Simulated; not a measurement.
# BO (doublet): from Hartree-Fock to the top rungs at distance B1–O2 = 1.077 Å, 6-31G

How much of the correlation energy of BO (doublet) does each wave-function method recover here?

The runs use an electronic-structure code, Gaussian basis; 6-31G, core rule «outside noble gas», up to 2 orbitals frozen.

Plan: UHF; CCSD(T) on ROHF; CCSD(T) on UHF; BCCD(T) on ROHF; CISD; CCSDT(Q) on ROHF; CCSDT(Q) on UHF; CISDTQ; CCSDTQ on ROHF; CCSDTQ on UHF; CASSCF and MRCISD+Q, 3 electrons in 3 orbitals; CASSCF and NEVPT2, 3 electrons in 3 orbitals; CASSCF and MRCISD+Q, 9 electrons in 8 orbitals; CASSCF and NEVPT2, 9 electrons in 8 orbitals; Full CI.

22 further runs of the same task are left out: 4 for a known fault of the program, 15 that didn't finish, 3 set aside as unsound or not needed.

### Step 1. What is computed

The geometry derives from a PBE0/def2-TZVP stationary point (not a proven minimum). One bond is set to the value named and the two fragments are kept rigid.

2 atoms, charge 0, spin multiplicity 2.

Atoms are counted from 1 here; the program's logs count them from 0.

Bond lengths: B1–O2 1.077 Å.

In the tables R marks a restricted open-shell determinant and U an unrestricted one; 'pair' is the active space of 3 electrons in 3 orbitals; 'valence' is the active space of 9 electrons in 8 orbitals; energies count from the table's Hartree-Fock row.

### Step 2. UHF

Input file in.yaml:

```yaml
crystal:
  periodic: [false, false, false]
  atoms:
    - {symbol: B, position_ang: [0.000000, 0.000000, 0.000000]}
    - {symbol: O, position_ang: [0.000000, 0.000000, 1.077000]}
basis:
  gaussian: {orbitals: 6-31G}
magnetization: {spin_polarized: true, initial_magnetization: 1}
hamiltonian: {xc: hf}
output: {orbitals: {seedname: orbitals}}
```

Started as:

```bash
> dft run in.yaml --threads 1 --pin off --events-out ev --progress --plain --max-ram 2393MiB
```

Output:

```text
Functional definition: HF
  name "HF"
  cite "Fock, Z. Phys. 61, 126 (1930) doi:10.1007/BF01340294"
  parent pbe
  exchange = exact_x
  correlation = 0
201 factors; integrals over basis functions are off by at most 1.5e-4 eV
mean field evaluation 1: about -2701.8589 eV, gradient 2.8e1 eV
mean field evaluation 2: about -2701.8678 eV, gradient 2.8e1 eV
mean field evaluation 4: about -2705.5984 eV, gradient 2.8e0 eV
mean field evaluation 8: about -2705.8231 eV, gradient 1.0e-1 eV
a density is far from that of the atoms, so the factors are made again for it
218 factors; integrals over basis functions are off by at most 4.4e-5 eV
mean field evaluation 16: about -2705.8079 eV, gradient 1.1e-1 eV
mean field -2705.82549413 eV, -99.4372528348 hartree, gradient 2.6e-5 eV, S^2 0.793721; 0 other end points of the search recorded, 0 dependent functions left out
reference -2705.82549413 eV, -99.4372528348 hartree; 7, 6 occupied and 11, 12 virtual orbitals, 218 factors
Total energy: -2705.82549413 eV, -99.4372528348 hartree
```

Wall time 0.66 s (1 thread of Arm Neoverse V1, shared host).

From the report: ⟨S²⟩ of the determinant 0.794 (pure doublet: 0.75).

### Step 3. CCSD(T) on ROHF

Input file in.yaml:

```yaml
crystal:
  periodic: [false, false, false]
  atoms:
    - {symbol: B, position_ang: [0.000000, 0.000000, 0.000000]}
    - {symbol: O, position_ang: [0.000000, 0.000000, 1.077000]}
basis:
  gaussian: {orbitals: 6-31G}
magnetization: {spin_polarized: false, initial_magnetization: 1}
correlation: {method: ccsd_t, electrons: outside_noble_gas}
```

Launched as before.

Output, shortened:

```text
Functional definition: HF
  name "HF"
  cite "Fock, Z. Phys. 61, 126 (1930) doi:10.1007/BF01340294"
  parent pbe
[...]
201 factors; integrals over basis functions are off by at most 1.5e-4 eV
[...]
a density is far from that of the atoms, so the factors are made again for it
218 factors; integrals over basis functions are off by at most 4.4e-5 eV
[...]
mean field -2705.71541139 eV, -99.4332073689 hartree, gradient 2.9e-6 eV, S^2 0.750000; 4 other end points of the search recorded, 0 dependent functions left out
2 core orbitals not correlated: weight in the atoms' cores, before any rotation towards them, 1.000 or more for the frozen orbitals, at most 0.000 for the correlated occupied ones
reference -2705.71541139 eV, -99.4332073689 hartree; 5, 4 occupied and 11, 12 virtual orbitals, 218 factors
second order -4.40733181 eV of doubles, -0.02720859 eV of singles
cycle   1  -4.23154922 eV  change    2.0e-1 eV  update   8.3e-2
[...]
cycle  10  -4.51475076 eV  change   -2.3e-6 eV  update   6.3e-6
perturbative correction -0.12504774 eV, -0.0045954196 hartree
Total energy: -2710.35520989 eV, -99.6037168187 hartree
```

Wall time 0.42 s (1 thread of Arm Neoverse V1, shared host).

From the report: correlation -4.6398 eV; T1 0.028; largest double amplitude 0.07.

### Step 4. CCSD(T) on UHF

in.yaml: that of step 3 with these lines changed.

```diff
@@ -7,3 +7,3 @@
   gaussian: {orbitals: 6-31G}
-magnetization: {spin_polarized: false, initial_magnetization: 1}
+magnetization: {spin_polarized: true, initial_magnetization: 1}
 correlation: {method: ccsd_t, electrons: outside_noble_gas}
```

Same command.

Output, shortened:

```text
Functional definition: HF
  name "HF"
  cite "Fock, Z. Phys. 61, 126 (1930) doi:10.1007/BF01340294"
  parent pbe
[...]
201 factors; integrals over basis functions are off by at most 1.5e-4 eV
[...]
a density is far from that of the atoms, so the factors are made again for it
218 factors; integrals over basis functions are off by at most 4.4e-5 eV
[...]
mean field -2705.82549413 eV, -99.4372528348 hartree, gradient 1.7e-6 eV, S^2 0.793721; 4 other end points of the search recorded, 0 dependent functions left out
2 core orbitals not correlated: weight in the atoms' cores, before any rotation towards them, 1.000 or more for the frozen orbitals, at most 0.000 for the correlated occupied ones
reference -2705.82549413 eV, -99.4372528348 hartree; 5, 4 occupied and 11, 12 virtual orbitals, 218 factors
second order -4.32672777 eV of doubles, -0.00000000 eV of singles
cycle   1  -4.12653925 eV  change    2.0e-1 eV  update   7.7e-2
[...]
cycle  10  -4.40438532 eV  change   -3.7e-6 eV  update   6.8e-6
perturbative correction -0.12249044 eV, -0.0045014406 hartree
Total energy: -2710.35236988 eV, -99.6036124504 hartree
```

Run time: 0.42 s. Hardware: 1 thread of Arm Neoverse V1, shared host.

From the report: ⟨S²⟩ of the determinant 0.794 (pure doublet: 0.75); correlation -4.5269 eV; T1 0.024; largest double amplitude 0.07.

### Step 5. BCCD(T) on ROHF

Input file in.yaml:

```yaml
crystal:
  periodic: [false, false, false]
  atoms:
    - {symbol: B, position_ang: [0.000000, 0.000000, 0.000000]}
    - {symbol: O, position_ang: [0.000000, 0.000000, 1.077000]}
basis:
  gaussian: {orbitals: 6-31G}
magnetization: {spin_polarized: false, initial_magnetization: 1}
correlation: {method: bccd_t, electrons: outside_noble_gas}
```

Same command.

Output, shortened:

```text
Functional definition: HF
  name "HF"
  cite "Fock, Z. Phys. 61, 126 (1930) doi:10.1007/BF01340294"
  parent pbe
[...]
201 factors; integrals over basis functions are off by at most 1.5e-4 eV
[...]
a density is far from that of the atoms, so the factors are made again for it
218 factors; integrals over basis functions are off by at most 4.4e-5 eV
[...]
mean field -2705.71541139 eV, -99.4332073689 hartree, gradient 2.9e-6 eV, S^2 0.750000; 4 other end points of the search recorded, 0 dependent functions left out
2 core orbitals not correlated: weight in the atoms' cores, before any rotation towards them, 1.000 or more for the frozen orbitals, at most 0.000 for the correlated occupied ones
reference -2705.71541139 eV, -99.4332073689 hartree; 5, 4 occupied and 11, 12 virtual orbitals, 218 factors
second order -4.40733181 eV of doubles, -0.02720859 eV of singles
cycle   1  -4.23214635 eV  change    2.0e-1 eV  update   8.3e-2
[...]
cycle  11  -4.48313413 eV  change   -9.2e-6 eV  update   4.1e-6
perturbative correction -0.15693826 eV, -0.0057673746 hartree
Total energy: -2710.35548378 eV, -99.6037268840 hartree
```

It took 0.51 s on 1 thread of Arm Neoverse V1, shared host.

From the report: correlation -4.6401 eV; largest double amplitude 0.07.

### Step 6. CISD

in.yaml: that of step 5 with these lines changed.

```diff
@@ -8,2 +8,2 @@
 magnetization: {spin_polarized: false, initial_magnetization: 1}
-correlation: {method: bccd_t, electrons: outside_noble_gas}
+correlation: {active_space: {ras: {orbitals: [4, 1, 11], electrons: 9, max_holes: 2, max_particles: 2}, fixed_orbitals: true}}
```

Launched as before.

Output:

```text
Functional definition: HF
  name "HF"
  cite "Fock, Z. Phys. 61, 126 (1930) doi:10.1007/BF01340294"
  parent pbe
  exchange = exact_x
  correlation = 0
201 factors; integrals over basis functions are off by at most 1.5e-4 eV
mean field evaluation 1: about -2701.8812 eV, gradient 3.9e1 eV
mean field evaluation 2: about -2701.8892 eV, gradient 3.9e1 eV
mean field evaluation 4: about -2705.6353 eV, gradient 3.2e0 eV
mean field evaluation 8: about -2705.7153 eV, gradient 4.6e-4 eV
mean field evaluation 16: about -2701.3246 eV, gradient 1.8e-4 eV
a density is far from that of the atoms, so the factors are made again for it
218 factors; integrals over basis functions are off by at most 4.4e-5 eV
mean field evaluation 32: about -2701.8812 eV, gradient 3.9e1 eV
mean field -2705.71541139 eV, -99.4332073689 hartree, gradient 2.9e-6 eV, S^2 0.750000; 4 other end points of the search recorded, 0 dependent functions left out
reference -2705.71541139 eV, -99.4332073689 hartree; 7, 6 occupied and 11, 12 virtual orbitals, 218 factors
state -2710.00613337 eV, -99.5908884933 hartree
Total energy: -2710.00613337 eV, -99.5908884933 hartree
```

Run time: 1.6 s. Hardware: 1 thread of Arm Neoverse V1, shared host.

From the report: 1,454 determinants.

### Step 7. CCSDT(Q) on ROHF

in.yaml: that of step 6 with these lines changed.

```diff
@@ -8,2 +8,2 @@
 magnetization: {spin_polarized: false, initial_magnetization: 1}
-correlation: {active_space: {ras: {orbitals: [4, 1, 11], electrons: 9, max_holes: 2, max_particles: 2}, fixed_orbitals: true}}
+correlation: {method: ccsdt_q, electrons: outside_noble_gas}
```

Same command.

Output, shortened:

```text
Functional definition: HF
  name "HF"
  cite "Fock, Z. Phys. 61, 126 (1930) doi:10.1007/BF01340294"
  parent pbe
[...]
342 factors; integrals over basis functions are off by at most 1.1e-7 eV
[...]
mean field -2705.71542656 eV, -99.4332079261 hartree, gradient 9.6e-7 eV, S^2 0.750000; 3 other end points of the search recorded, 0 dependent functions left out
[...]
2 core orbitals not correlated: weight in the atoms' cores, before any rotation towards them, 1.000 or more for the frozen orbitals, at most 0.000 for the correlated occupied ones
reference -2705.71542656 eV, -99.4332079261 hartree; 5, 4 occupied and 11, 12 virtual orbitals, 342 factors
second order -4.40733906 eV of doubles, -0.02720859 eV of singles
cycle   1  -4.23155298 eV  change    2.0e-1 eV  update   9.1e-2
[...]
cycle  16  -4.65502646 eV  change    3.0e-7 eV  update   4.1e-7
perturbative correction -0.01217416 eV, -0.0004473922 hartree
Total energy: -2710.38262718 eV, -99.6047243856 hartree
```

It took 3.1 s on 1 thread of Arm Neoverse V1, shared host.

From the report: correlation -4.6672 eV; T1 0.025; largest double amplitude 0.07.

### Step 8. CCSDT(Q) on UHF

in.yaml: that of step 7 with these lines changed.

```diff
@@ -7,3 +7,3 @@
   gaussian: {orbitals: 6-31G}
-magnetization: {spin_polarized: false, initial_magnetization: 1}
+magnetization: {spin_polarized: true, initial_magnetization: 1}
 correlation: {method: ccsdt_q, electrons: outside_noble_gas}
```

The command is unchanged.

Output, shortened:

```text
Functional definition: HF
  name "HF"
  cite "Fock, Z. Phys. 61, 126 (1930) doi:10.1007/BF01340294"
  parent pbe
[...]
342 factors; integrals over basis functions are off by at most 1.1e-7 eV
[...]
mean field -2705.82550940 eV, -99.4372533959 hartree, gradient 2.1e-6 eV, S^2 0.793721; 3 other end points of the search recorded, 0 dependent functions left out
2 core orbitals not correlated: weight in the atoms' cores, before any rotation towards them, 1.000 or more for the frozen orbitals, at most 0.000 for the correlated occupied ones
reference -2705.82550940 eV, -99.4372533959 hartree; 5, 4 occupied and 11, 12 virtual orbitals, 342 factors
second order -4.32673498 eV of doubles, -0.00000000 eV of singles
cycle   1  -4.12654317 eV  change    2.0e-1 eV  update   8.4e-2
[...]
cycle  16  -4.54456912 eV  change    6.2e-7 eV  update   4.6e-7
perturbative correction -0.01542827 eV, -0.0005669783 hartree
Total energy: -2710.38550678 eV, -99.6048302090 hartree
```

Wall time 2.7 s (1 thread of Arm Neoverse V1, shared host).

From the report: ⟨S²⟩ of the determinant 0.794 (pure doublet: 0.75); correlation -4.5600 eV; T1 0.023; largest double amplitude 0.07.

### Step 9. CISDTQ

Input file in.yaml:

```yaml
crystal:
  periodic: [false, false, false]
  atoms:
    - {symbol: B, position_ang: [0.000000, 0.000000, 0.000000]}
    - {symbol: O, position_ang: [0.000000, 0.000000, 1.077000]}
basis:
  gaussian: {orbitals: 6-31G}
magnetization: {spin_polarized: false, initial_magnetization: 1}
correlation: {active_space: {ras: {orbitals: [4, 1, 11], electrons: 9, max_holes: 4, max_particles: 4}, fixed_orbitals: true}}
```

Same command.

Output:

```text
Functional definition: HF
  name "HF"
  cite "Fock, Z. Phys. 61, 126 (1930) doi:10.1007/BF01340294"
  parent pbe
  exchange = exact_x
  correlation = 0
201 factors; integrals over basis functions are off by at most 1.5e-4 eV
mean field evaluation 1: about -2701.8812 eV, gradient 3.9e1 eV
mean field evaluation 2: about -2701.8892 eV, gradient 3.9e1 eV
mean field evaluation 4: about -2705.6353 eV, gradient 3.2e0 eV
mean field evaluation 8: about -2705.7153 eV, gradient 4.6e-4 eV
mean field evaluation 16: about -2701.3246 eV, gradient 1.8e-4 eV
a density is far from that of the atoms, so the factors are made again for it
218 factors; integrals over basis functions are off by at most 4.4e-5 eV
mean field evaluation 32: about -2701.8812 eV, gradient 3.9e1 eV
mean field -2705.71541139 eV, -99.4332073689 hartree, gradient 2.9e-6 eV, S^2 0.750000; 4 other end points of the search recorded, 0 dependent functions left out
reference -2705.71541139 eV, -99.4332073689 hartree; 7, 6 occupied and 11, 12 virtual orbitals, 218 factors
state -2710.36632419 eV, -99.6041252616 hartree
Total energy: -2710.36632419 eV, -99.6041252616 hartree
```

It took 2.7 s on 1 thread of Arm Neoverse V1, shared host.

From the report: 130,958 determinants.

### Step 10. CCSDTQ on ROHF

in.yaml: that of step 9 with these lines changed.

```diff
@@ -8,2 +8,2 @@
 magnetization: {spin_polarized: false, initial_magnetization: 1}
-correlation: {active_space: {ras: {orbitals: [4, 1, 11], electrons: 9, max_holes: 4, max_particles: 4}, fixed_orbitals: true}}
+correlation: {method: ccsdtq, electrons: outside_noble_gas}
```

Launched as before.

Output, shortened:

```text
Functional definition: HF
  name "HF"
  cite "Fock, Z. Phys. 61, 126 (1930) doi:10.1007/BF01340294"
  parent pbe
[...]
342 factors; integrals over basis functions are off by at most 1.1e-7 eV
[...]
mean field -2705.71542656 eV, -99.4332079261 hartree, gradient 9.6e-7 eV, S^2 0.750000; 3 other end points of the search recorded, 0 dependent functions left out
[...]
2 core orbitals not correlated: weight in the atoms' cores, before any rotation towards them, 1.000 or more for the frozen orbitals, at most 0.000 for the correlated occupied ones
reference -2705.71542656 eV, -99.4332079261 hartree; 5, 4 occupied and 11, 12 virtual orbitals, 342 factors
second order -4.40733906 eV of doubles, -0.02720859 eV of singles
cycle   1  -4.23155298 eV  change    2.0e-1 eV  update   9.1e-2
[...]
cycle  17  -4.66648347 eV  change   -4.3e-7 eV  update   7.5e-7
Total energy: -2710.38191003 eV, -99.6046980307 hartree
```

Wall time 25 s (1 thread of Arm Neoverse V1, shared host); peak memory 0.29 GiB.

From the report: correlation -4.6665 eV; T1 0.025; largest double amplitude 0.07.

### Step 11. CCSDTQ on UHF

in.yaml: that of step 10 with these lines changed.

```diff
@@ -7,3 +7,3 @@
   gaussian: {orbitals: 6-31G}
-magnetization: {spin_polarized: false, initial_magnetization: 1}
+magnetization: {spin_polarized: true, initial_magnetization: 1}
 correlation: {method: ccsdtq, electrons: outside_noble_gas}
```

Same command.

Output, shortened:

```text
Functional definition: HF
  name "HF"
  cite "Fock, Z. Phys. 61, 126 (1930) doi:10.1007/BF01340294"
  parent pbe
[...]
342 factors; integrals over basis functions are off by at most 1.1e-7 eV
[...]
mean field -2705.82550940 eV, -99.4372533959 hartree, gradient 2.1e-6 eV, S^2 0.793721; 3 other end points of the search recorded, 0 dependent functions left out
2 core orbitals not correlated: weight in the atoms' cores, before any rotation towards them, 1.000 or more for the frozen orbitals, at most 0.000 for the correlated occupied ones
reference -2705.82550940 eV, -99.4372533959 hartree; 5, 4 occupied and 11, 12 virtual orbitals, 342 factors
second order -4.32673498 eV of doubles, -0.00000000 eV of singles
cycle   1  -4.12654317 eV  change    2.0e-1 eV  update   8.5e-2
[...]
cycle  17  -4.55641673 eV  change    1.5e-7 eV  update   8.7e-7
Total energy: -2710.38192613 eV, -99.6046986223 hartree
```

Run time: 26 s. Hardware: 1 thread of Arm Neoverse V1, shared host; peak memory 0.28 GiB.

From the report: ⟨S²⟩ of the determinant 0.794 (pure doublet: 0.75); correlation -4.5564 eV; T1 0.023; largest double amplitude 0.07.

### Step 12. CASSCF and MRCISD+Q, 3 electrons in 3 orbitals

Input file in.yaml:

```yaml
crystal:
  periodic: [false, false, false]
  atoms:
    - {symbol: B, position_ang: [0.000000, 0.000000, 0.000000]}
    - {symbol: O, position_ang: [0.000000, 0.000000, 1.077000]}
basis:
  gaussian: {orbitals: 6-31G}
magnetization: {spin_polarized: false, initial_magnetization: 1}
correlation: {method: fic_mrcisd_q, electrons: outside_noble_gas, active_space: {window: {electrons: 3, orbitals: 3}}}
```

The command is unchanged.

Output, shortened:

```text
Functional definition: HF
  name "HF"
  cite "Fock, Z. Phys. 61, 126 (1930) doi:10.1007/BF01340294"
  parent pbe
[...]
201 factors; integrals over basis functions are off by at most 1.5e-4 eV
[...]
a density is far from that of the atoms, so the factors are made again for it
218 factors; integrals over basis functions are off by at most 4.4e-5 eV
[...]
mean field -2705.71541139 eV, -99.4332073689 hartree, gradient 2.9e-6 eV, S^2 0.750000; 4 other end points of the search recorded, 0 dependent functions left out
reference -2705.71541139 eV, -99.4332073689 hartree; 7, 6 occupied and 11, 12 virtual orbitals, 218 factors
state -2706.34370299 eV, -99.4562966592 hartree
contracted CI cycle   1: correlation 0.00000000 eV, 0.0000000000 hartree, residual 1.83e1 eV
contracted CI cycle   2: correlation -3.49465044 eV, -0.1284260348 hartree, residual 3.56e0 eV
contracted CI cycle   3: correlation -3.71498434 eV, -0.1365231564 hartree, residual 1.09e0 eV
contracted CI cycle   4: correlation -3.73515951 eV, -0.1372645804 hartree, residual 3.19e-1 eV
contracted CI cycle   5: correlation -3.73712689 eV, -0.1373368800 hartree, residual 1.34e-1 eV
contracted CI cycle   6: correlation -3.73744001 eV, -0.1373483870 hartree, residual 4.94e-2 eV
contracted CI cycle   7: correlation -3.73750594 eV, -0.1373508099 hartree, residual 2.39e-2 eV
contracted CI cycle   8: correlation -3.73751819 eV, -0.1373512600 hartree, residual 9.53e-3 eV
contracted CI cycle   9: correlation -3.73751970 eV, -0.1373513157 hartree, residual 2.71e-3 eV
contracted CI cycle  10: correlation -3.73751983 eV, -0.1373513203 hartree, residual 6.44e-4 eV
state -2706.34370299 eV, -99.4562966592 hartree; corrected -2710.30310238 eV, -99.6018019030 hartree
Total energy: -2710.30310238 eV, -99.6018019030 hartree
```

It took 0.51 s on 1 thread of Arm Neoverse V1, shared host.

From the report: 5 determinants; active occupations 1.96, 1.00, 0.04.

### Step 13. CASSCF and NEVPT2, 3 electrons in 3 orbitals

Input file in.yaml:

```yaml
crystal:
  periodic: [false, false, false]
  atoms:
    - {symbol: B, position_ang: [0.000000, 0.000000, 0.000000]}
    - {symbol: O, position_ang: [0.000000, 0.000000, 1.077000]}
basis:
  gaussian: {orbitals: 6-31G}
magnetization: {spin_polarized: false, initial_magnetization: 1}
correlation: {method: sc_nevpt2, electrons: outside_noble_gas, active_space: {window: {electrons: 3, orbitals: 3}}}
```

Same command.

Output, shortened:

```text
Functional definition: HF
  name "HF"
  cite "Fock, Z. Phys. 61, 126 (1930) doi:10.1007/BF01340294"
  parent pbe
[...]
201 factors; integrals over basis functions are off by at most 1.5e-4 eV
[...]
a density is far from that of the atoms, so the factors are made again for it
218 factors; integrals over basis functions are off by at most 4.4e-5 eV
[...]
mean field -2705.71541139 eV, -99.4332073689 hartree, gradient 2.9e-6 eV, S^2 0.750000; 4 other end points of the search recorded, 0 dependent functions left out
reference -2705.71541139 eV, -99.4332073689 hartree; 7, 6 occupied and 11, 12 virtual orbitals, 218 factors
state -2706.34370299 eV, -99.4562966592 hartree
state -2706.34370299 eV, -99.4562966592 hartree; corrected -2710.24266415 eV, -99.5995808390 hartree
Total energy: -2710.24266415 eV, -99.5995808390 hartree
```

Run time: 0.24 s. Hardware: 1 thread of Arm Neoverse V1, shared host.

From the report: 5 determinants; active occupations 1.96, 1.00, 0.04.

(Continued in part 2 of 2.)
